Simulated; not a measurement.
# LiB+ (doublet): one geometry, many settings at distance B1–Li2 = 3.450 Å

Aim: run LiB+ (doublet) at one geometry under a spread of methods and options, and see what each costs and gives.

Computed with an electronic-structure code, Gaussian basis. Level: the settings change from run to run.

37 further runs of the same task are left out: 13 for a known fault of the program, 22 that didn't finish, 2 set aside as unsound or not needed. Runs told in other sessions of the task aren't counted.

## 1. The system

The geometry derives from a PBE0/def2-TZVP stationary point (not a proven minimum). One bond is set to the value named and the two fragments are kept rigid.

2 atoms, charge 1, spin multiplicity 2.

Atoms are counted from 1 here; the program's logs count them from 0.

No contacts short enough for the rule that draws bonds.

## 2. NEVPT2(3,2)/def2-SVP

File in.yaml:

```yaml
crystal:
  periodic: [false, false, false]
  atoms:
    - {symbol: B, position_ang: [0.000000, 0.000000, 0.000000]}
    - {symbol: Li, position_ang: [0.000000, 0.000000, 3.450000]}
basis:
  gaussian: {orbitals: def2-SVP}
total_charge: 1
magnetization: {spin_polarized: false, initial_magnetization: 1}
correlation: {method: sc_nevpt2, electrons: outside_noble_gas, active_space: {window: {electrons: 3, orbitals: 2}}}
```

Command:

```
$ dft run in.yaml --threads 1 --pin off --events-out ev --progress --plain --max-ram 2393MiB
```

What it wrote:

```text
Functional definition: HF
  name "HF"
  cite "Fock, Z. Phys. 61, 126 (1930) doi:10.1007/BF01340294"
  parent pbe
  exchange = exact_x
  correlation = 0
273 factors; integrals over basis functions are off by at most 2.9e-4 eV
mean field evaluation 1: about -863.7224 eV, gradient 3.8e0 eV
mean field evaluation 2: about -863.7238 eV, gradient 3.8e0 eV
mean field evaluation 4: about -863.8895 eV, gradient 7.1e-1 eV
mean field evaluation 8: about -863.9107 eV, gradient 1.1e-3 eV
mean field evaluation 16: about -863.2334 eV, gradient 3.9e0 eV
mean field evaluation 32: about -863.4988 eV, gradient 3.3e-1 eV
mean field evaluation 64: about -863.4578 eV, gradient 2.8e-6 eV
mean field -863.91066587 eV, -31.7481313909 hartree, gradient 1.8e-6 eV, S^2 0.750000; 8 other end points of the search recorded, 0 dependent functions left out
reference -863.91066587 eV, -31.7481313909 hartree; 4, 3 occupied and 19, 20 virtual orbitals, 273 factors
state -863.91066587 eV, -31.7481313909 hartree
state -863.91066587 eV, -31.7481313909 hartree; corrected -864.77611934 eV, -31.7799362195 hartree
Total energy: -864.77611934 eV, -31.7799362195 hartree
```

Wall time 0.3 s (1 thread of Arm Neoverse N1, shared host).

From the report: 2 determinants; active occupations 2.00, 1.00.

## 3. CCSDT on ROHF/6-31G*

File in.yaml:

```yaml
crystal:
  periodic: [false, false, false]
  atoms:
    - {symbol: B, position_ang: [0.000000, 0.000000, 0.000000]}
    - {symbol: Li, position_ang: [0.000000, 0.000000, 3.450000]}
basis:
  gaussian: {orbitals: "6-31G*"}
total_charge: 1
magnetization: {spin_polarized: false, initial_magnetization: 1}
correlation: {method: ccsdt, electrons: valence}
scf: {lower_state_search: light}
```

The command is unchanged.

What it wrote (excerpt; [...] marks lines left out):

```text
Functional definition: HF
  name "HF"
  cite "Fock, Z. Phys. 61, 126 (1930) doi:10.1007/BF01340294"
  parent pbe
[...]
484 factors; integrals over basis functions are off by at most 9.5e-8 eV
[...]
mean field -864.69830127 eV, -31.7770764583 hartree, gradient 4.3e-6 eV, S^2 0.750000; 8 other end points of the search recorded, 0 dependent functions left out
[...]
determinant -864.69830127 eV, -31.7770764583 hartree, with singles and doubles -866.35775943 eV, -31.8380604206 hartree
determinant -864.18369038 eV, -31.7581648566 hartree, with singles and doubles -865.85029455 eV, -31.8194114305 hartree
determinant -864.69830127 eV, -31.7770764583 hartree, with singles and doubles -866.32228133 eV, -31.8367566245 hartree
determinant -864.18369038 eV, -31.7581648566 hartree, with singles and doubles -865.81293576 eV, -31.8180385200 hartree
1 core orbitals not correlated: weight in the atoms' cores, before any rotation towards them, 1.000 or more for the frozen orbitals, at most 0.000 for the correlated occupied ones
reference -864.69830127 eV, -31.7770764583 hartree; 3, 2 occupied and 26, 27 virtual orbitals, 484 factors
second order -1.03163263 eV of doubles, -0.05004670 eV of singles
cycle   1  -1.39016793 eV  change   -3.1e-1 eV  update   6.0e-2
[...]
cycle  16  -1.65713457 eV  change    1.3e-7 eV  update   1.6e-7
Total energy: -866.35543585 eV, -31.8379750305 hartree
```

Wall time 3.5 s (1 thread of Arm Neoverse N1, shared host).

From the report: correlation -1.6571 eV; T1 0.021; largest double amplitude 0.11.

## 4. MRCISD+Q(relaxed)(1,5)/cc-pVDZ

File in.yaml:

```yaml
crystal:
  periodic: [false, false, false]
  atoms:
    - {symbol: B, position_ang: [0.000000, 0.000000, 0.000000]}
    - {symbol: Li, position_ang: [0.000000, 0.000000, 3.450000]}
basis:
  gaussian: {orbitals: cc-pVDZ}
total_charge: 1
magnetization: {spin_polarized: false, initial_magnetization: 1}
correlation: {method: fic_mrcisd_q_relaxed, electrons: outside_noble_gas, active_space: {window: {electrons: 1, orbitals: 5}}}
```

The command is unchanged.

What it wrote (excerpt; [...] marks lines left out):

```text
Functional definition: HF
  name "HF"
  cite "Fock, Z. Phys. 61, 126 (1930) doi:10.1007/BF01340294"
  parent pbe
[...]
263 factors; integrals over basis functions are off by at most 4.7e-4 eV
[...]
mean field -864.81105106 eV, -31.7812199367 hartree, gradient 2.3e-6 eV, S^2 0.750000; 7 other end points of the search recorded, 0 dependent functions left out
reference -864.81105106 eV, -31.7812199367 hartree; 4, 3 occupied and 24, 25 virtual orbitals, 263 factors
state -864.81105106 eV, -31.7812199367 hartree
contracted CI cycle   1: correlation 0.00000000 eV, 0.0000000000 hartree, residual 6.95e0 eV
contracted CI cycle   2: correlation -1.52731861 eV, -0.0561279235 hartree, residual 1.74e0 eV
contracted CI cycle   3: correlation -1.65499347 eV, -0.0608198882 hartree, residual 6.51e-1 eV
contracted CI cycle   4: correlation -1.66912109 eV, -0.0613390687 hartree, residual 2.36e-1 eV
contracted CI cycle   5: correlation -1.67113431 eV, -0.0614130532 hartree, residual 8.33e-2 eV
contracted CI cycle   6: correlation -1.67143162 eV, -0.0614239790 hartree, residual 3.94e-2 eV
contracted CI cycle   7: correlation -1.67149715 eV, -0.0614263873 hartree, residual 1.50e-2 eV
contracted CI cycle   8: correlation -1.67150452 eV, -0.0614266581 hartree, residual 5.34e-3 eV
contracted CI cycle   9: correlation -1.67150559 eV, -0.0614266975 hartree, residual 2.17e-3 eV
contracted CI cycle  10: correlation -1.67150579 eV, -0.0614267048 hartree, residual 1.12e-3 eV
contracted CI cycle  11: correlation -1.67150584 eV, -0.0614267066 hartree, residual 4.26e-4 eV
contracted CI cycle  12: correlation -1.67150585 eV, -0.0614267068 hartree, residual 1.38e-4 eV
state -864.81105106 eV, -31.7812199367 hartree; corrected -866.60766016 eV, -31.8472441031 hartree
WARN: 4 active orbitals are nearly empty or full. The corrections depend on them more than the energy does, and are more stable in an active space without them
Total energy: -866.60766016 eV, -31.8472441031 hartree
```

Wall time 1.5 s (1 thread of Arm Neoverse N1, shared host).

From the report: 2 determinants; active occupations 1.00, 0.00, 0.00, 0.00, 0.00. The report marks this result as in doubt.

## 5. CCSDT(Q) on ROHF/def2-mTZVP

File in.yaml:

```yaml
crystal:
  periodic: [false, false, false]
  atoms:
    - {symbol: B, position_ang: [0.000000, 0.000000, 0.000000]}
    - {symbol: Li, position_ang: [0.000000, 0.000000, 3.450000]}
basis:
  gaussian: {orbitals: def2-mTZVP}
total_charge: 1
magnetization: {spin_polarized: false, initial_magnetization: 1}
correlation: {method: ccsdt_q, electrons: outside_noble_gas, diis_vectors: 2}
```

The command is unchanged.

What it wrote (excerpt; [...] marks lines left out):

```text
Functional definition: HF
  name "HF"
  cite "Fock, Z. Phys. 61, 126 (1930) doi:10.1007/BF01340294"
  parent pbe
[...]
427 factors; integrals over basis functions are off by at most 1.2e-7 eV
[...]
mean field -864.84088320 eV, -31.7823162475 hartree, gradient 4.2e-6 eV, S^2 0.750000; 7 other end points of the search recorded, 0 dependent functions left out
[...]
determinant -864.84088320 eV, -31.7823162475 hartree, with singles and doubles -866.44183908 eV, -31.8411502908 hartree
determinant -864.37669287 eV, -31.7652575675 hartree, with singles and doubles -865.98287991 eV, -31.8242838524 hartree
determinant -864.84088320 eV, -31.7823162475 hartree, with singles and doubles -866.40589718 eV, -31.8398294503 hartree
determinant -864.37669287 eV, -31.7652575675 hartree, with singles and doubles -865.94673597 eV, -31.8229555872 hartree
2 core orbitals not correlated: weight in the atoms' cores, before any rotation towards them, 1.000 or more for the frozen orbitals, at most 0.000 for the correlated occupied ones
reference -864.84088320 eV, -31.7823162475 hartree; 2, 1 occupied and 23, 24 virtual orbitals, 427 factors
second order -0.99500534 eV of doubles, -0.04235414 eV of singles
cycle   1  -1.33485181 eV  change   -3.0e-1 eV  update   5.9e-2
[...]
cycle  22  -1.59708448 eV  change    2.8e-8 eV  update   3.7e-7
perturbative correction 0.00000000 eV, 0.0000000000 hartree
Total energy: -866.43796768 eV, -31.8410080195 hartree
```

Run time: 3.2 s. Hardware: 1 thread of Arm Neoverse N1, shared host.

From the report: correlation -1.5971 eV; T1 0.026; largest double amplitude 0.11.

## 6. CCSDT(Q) on ROHF/def2-TZVP

File in.yaml:

```yaml
crystal:
  periodic: [false, false, false]
  atoms:
    - {symbol: B, position_ang: [0.000000, 0.000000, 0.000000]}
    - {symbol: Li, position_ang: [0.000000, 0.000000, 3.450000]}
basis:
  gaussian: {orbitals: def2-TZVP}
total_charge: 1
magnetization: {spin_polarized: false, initial_magnetization: 1}
correlation: {method: ccsdt_q, electrons: outside_noble_gas}
```

Same command.

What it wrote (excerpt; [...] marks lines left out):

```text
Functional definition: HF
  name "HF"
  cite "Fock, Z. Phys. 61, 126 (1930) doi:10.1007/BF01340294"
  parent pbe
[...]
574 factors; integrals over basis functions are off by at most 1.7e-7 eV
[...]
mean field -864.84688424 eV, -31.7825367817 hartree, gradient 1.4e-6 eV, S^2 0.750000; 8 other end points of the search recorded, 0 dependent functions left out
[...]
determinant -864.84688424 eV, -31.7825367817 hartree, with singles and doubles -866.73295014 eV, -31.8518484248 hartree
determinant -864.38835541 eV, -31.7656861579 hartree, with singles and doubles -866.30894653 eV, -31.8362665798 hartree
determinant -864.84688424 eV, -31.7825367817 hartree, with singles and doubles -866.67061285 eV, -31.8495575717 hartree
determinant -864.38835541 eV, -31.7656861579 hartree, with singles and doubles -866.24347330 eV, -31.8338604830 hartree
[...]
2 core orbitals not correlated: weight in the atoms' cores, before any rotation towards them, 1.000 or more for the frozen orbitals, at most 0.000 for the correlated occupied ones
reference -864.84688424 eV, -31.7825367817 hartree; 2, 1 occupied and 41, 42 virtual orbitals, 574 factors
second order -1.20921679 eV of doubles, -0.06274806 eV of singles
cycle   1  -1.59255829 eV  change   -3.2e-1 eV  update   6.1e-2
[...]
cycle  16  -1.87456774 eV  change    2.0e-8 eV  update   1.9e-7
perturbative correction 0.00000000 eV, 0.0000000000 hartree
Total energy: -866.72145198 eV, -31.8514258755 hartree
```

It took 11 s on 1 thread of Arm Neoverse N1, shared host.

From the report: correlation -1.8746 eV; T1 0.029; largest double amplitude 0.07.

## 7. The runs in one table

 † marks a result that the program doubts.

| level | correlated | functions | energy (eV) | time |
| --- | --- | --- | --- | --- |
| NEVPT2(3,2)/def2-SVP | outside noble gas | 23 | -864.7761 | 0.3 s |
| CCSDT on ROHF/6-31G* | valence | 30 | -866.3554 | 3.5 s |
| MRCISD+Q(relaxed)(1,5)/cc-pVDZ † | outside noble gas | 28 | -866.6077 | 1.5 s |
| CCSDT(Q) on ROHF/def2-mTZVP | outside noble gas | 27 | -866.4380 | 3.2 s |
| CCSDT(Q) on ROHF/def2-TZVP | outside noble gas | 45 | -866.7215 | 11 s |

## 8. Results

```
quantity                             value
    runs                                 5
quickest       NEVPT2(3,2)/def2-SVP, 0.3 s
 slowest  CCSDT(Q) on ROHF/def2-TZVP, 11 s
```

**Reading.** Total energies in different bases, with other cores or another treatment of relativity can't be set against each other. CCSDT(Q) on ROHF/def2-TZVP took 35 times as long as NEVPT2(3,2)/def2-SVP; the jobs differ in more than the method.
